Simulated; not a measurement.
Results of PBEsol-D3(BJ) (PAW) for chalcopyrite AgGaS₂.

Numerical settings: plane-wave cutoff 520 eV, 8×8×8 k mesh, Fermi–Dirac smearing 0.01 eV, no spin polarisation, scalar-relativistic PAW data made under PBE.

Response to compression and expansion:

Shape and atoms are relaxed at each volume.

```tsv
V (Å³/atom)	P (GPa)	direct gap at Γ (eV)	c (Å)	a (Å)
19.529	3.52	1.169	10.153	5.548
19.936	1.66	1.094	10.270	5.573
20.343	0.00	1.025	10.367	5.603
20.750	-1.49	0.960	10.458	5.634
21.157	-2.81	0.898	10.545	5.666
```

A straight line through the gaps at Γ against ln V gives a volume deformation potential dE_g(Γ)/d ln V of -3.4 eV: the gap at Γ widens under compression.

Measured, for comparison: band gap 2.73 eV (temperature not stated, no zero-point or thermal correction, direct or pseudo-direct at Γ; as tabulated in Ghosh et al. (2024), arXiv:2401.16805).

Note: the bulk modulus comes from volumes at which shape and atoms were relaxed.

Spin–orbit coupling is not included.
